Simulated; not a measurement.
CdSe (wurtzite, P6_3mc), DFT-r²SCAN with PAW potentials, all energies at zero smearing, with the estimated change up to a 700 eV cutoff added, with one set of potentials and settings (totals compare only within such a set). Cell of 4 atoms (2 Cd, 2 Se): -27495.678 eV.

```tsv
element	reference phase	E (eV/atom)
Cd	P6_3/mmc, 2 atoms in the cell	-8268.1834
Se	P3_121, 3 atoms in the cell	-5478.1269
```

Formation energy per atom, worked out: (-27495.678 − 2×(-8268.1834) − 2×(-5478.1269))/4 = -0.764 eV/atom (-74 kJ per mol of atoms), at 0 K, without zero-point energy or fitted corrections.

Measured, for comparison: ΔH_f (eV/atom) -0.75 [room temperature; 298 K; as given in Yubo Zhang, Daniil A. Kitchaev, Julia Yang et al., npj Computational Materials (2018), doi:10.1038/s41524-018-0065-z] against -0.76. The calculation is for a static lattice.

Symmetry was held in the r²SCAN relaxation; of distortions, only those at the zone centre were tested. The references are the lowest solids computed at this level, not always the standard phases.

Potentials: the later of the program's two PAW sets.
